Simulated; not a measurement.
System: 1T (CdI2-type) ZrSe2. Method: r²SCAN+rVV10 (PAW).

Numerical settings: plane-wave cutoff 500 eV, 12×12×8 k mesh (along the axes of the cell as run), Fermi–Dirac smearing 0.05 eV, scalar-relativistic PAW data made under PBE.

Cell (relaxed at this level):

```cif
data_Se2Zr
_chemical_formula_sum 'Zr1 Se2'
_space_group_name_H-M_alt 'P 1'
_space_group_IT_number 1
_cell_length_a 3.78820
_cell_length_b 3.78820
_cell_length_c 6.18255
_cell_angle_alpha 90.000
_cell_angle_beta 90.000
_cell_angle_gamma 120.000
loop_
_space_group_symop_operation_xyz
  'x, y, z'
loop_
_atom_site_label
_atom_site_type_symbol
_atom_site_fract_x
_atom_site_fract_y
_atom_site_fract_z
_atom_site_occupancy
Zr1 Zr 0.00000 0.00000 0.00000 1
Se1 Se 0.33333 0.66667 0.25373 1
Se2 Se 0.66667 0.33333 0.74627 1
```

### Question
Predict the band gap.

### Answer

- band gap = 0.60 eV (on the SCF k mesh)

Measured, for comparison: band gap 1.18 eV (temperature not stated, not corrected to a static lattice, fundamental, indirect, our sources range from 0.90 to 1.20; as tabulated in Rybak et al. (2022), arXiv:2210.12074).

Spin–orbit coupling is not included.

Computed values are for the static lattice.

Cost on a shared machine: roughly 90 core-seconds.
